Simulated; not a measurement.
With plane-wave PAW r²SCAN, SnTe in the rock salt structure (Fm-3m) relaxes to a = 6.374 Å. Te has 6 nearest neighbours from 3.19 Å (octahedral); Sn has 6 nearest neighbours from 3.19 Å (octahedral). Its formation energy from the elements is -0.26 eV/atom, with no fitted shifts.

The Kohn–Sham gap is 0.14 eV (direct). The valence maximum lies at L and the conduction minimum at L (4 equivalent valleys). The screened hybrid HSE06 puts the gap at 0.25 eV. Gap from r²SCAN with spin–orbit coupling: 0.09 eV. Electrons at the band edge weigh 0.065, 0.12, 0.12 mₑ (principal values). The hole mass is 0.018, 0.018, 0.068 mₑ (principal values).

The bulk modulus is 43.8 GPa. Bader charges are Te -0.70, Sn +0.70 e.

Measured, for comparison: gap (eV) 0.30 [bulk gap, ARPES or transport; 0 K or low temperature; 4 K; as given in Yoichi Ando, Journal of the Physical Society of Japan (2013), arXiv:1304.5693] against 0.14 (0.09 with spin–orbit coupling); HSE06 0.25; a (Å) 6.316 [room temperature; as given in Ayanesh Maiti, Ankita Singh, Kartik K. Iyer et al., Applied Physics Letters (2022), arXiv:2109.01420] against 6.374; B₀ (GPa) 37.8 [temperature not stated; as given in Cormac Toher, Corey Oses, Jose J. Plata et al., Physical Review Materials (2017), arXiv:1611.05714] against 43.8. The calculation is for a static lattice.

Symmetry was held in the r²SCAN relaxation. The references are the lowest solids computed at this level, not always the standard phases. Scalar-relativistic: spin–orbit coupling is off unless named, which matters more the heavier the elements.

Potentials: the later of the program's two PAW sets.
